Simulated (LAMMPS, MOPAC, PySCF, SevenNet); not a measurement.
## Cubic BN, lattice constant a

Reference value: 3.593 Å (measured, corrected for zero-point motion; as tabulated in Goldzak et al. (2022), arXiv:2208.04865).

| level (code) | value (Å) |
|---|---|
| ExTeP BN.extep (LAMMPS) | 3.557 |
| PM7 semi-empirical Hartree-Fock (MOPAC) | 3.727 |
| SevenNet-0 | 3.619 |
| PBE (PySCF) | (withheld) |
| PBE0 (PySCF) | (withheld) |
| MP2 (PySCF) | 3.596 ± 0.02 |
| CCSD (PySCF) | 3.595 ± 0.02 |

Question: Complete the blanks.

Answer: 
- PBE (PySCF), value (Å): 3.627 ± 0.02
- PBE0 (PySCF), value (Å): 3.601 ± 0.02

Errors against the reference: ExTeP BN.extep -1.00 %, PM7 semi-empirical Hartree-Fock (MOPAC) +3.73 %, SevenNet-0 +0.72 %, PBE +0.95 %, PBE0 +0.22 %, MP2 +0.08 %, CCSD +0.06 %.

Leaving aside ExTeP BN.extep (such potentials are often fitted to it): Once the reference is moved by up to 0.11 % (a margin picked here for doubts on the reference and the settings) and values within 0.10 % count as equal, the nearest can be CCSD (+0.06 %), MP2 (+0.08 %) or PBE0 (+0.22 %). Among them PM7 semi-empirical Hartree-Fock (MOPAC) (+3.73 %) misses by most. Within 0.5 %: PBE0, MP2, CCSD.

A ± on a computed value is a rough bar: the spread of its extrapolation, a floor set from checks against published values, or a statistical error. PM7 semi-empirical Hartree-Fock (MOPAC): the method was fitted mainly to molecules. PM7 semi-empirical Hartree-Fock (MOPAC): the run uses a supercell at the zone centre in place of a k mesh.

Empirical potentials (ExTeP BN.extep) are fitted to chosen data: where that held the value shown, agreement is built in, and what lay outside the fit can be far off. Machine-learned potentials (SevenNet-0) are trained on DFT data: a solid inside that data is no test of them.

Differences are worked out from the printed values.
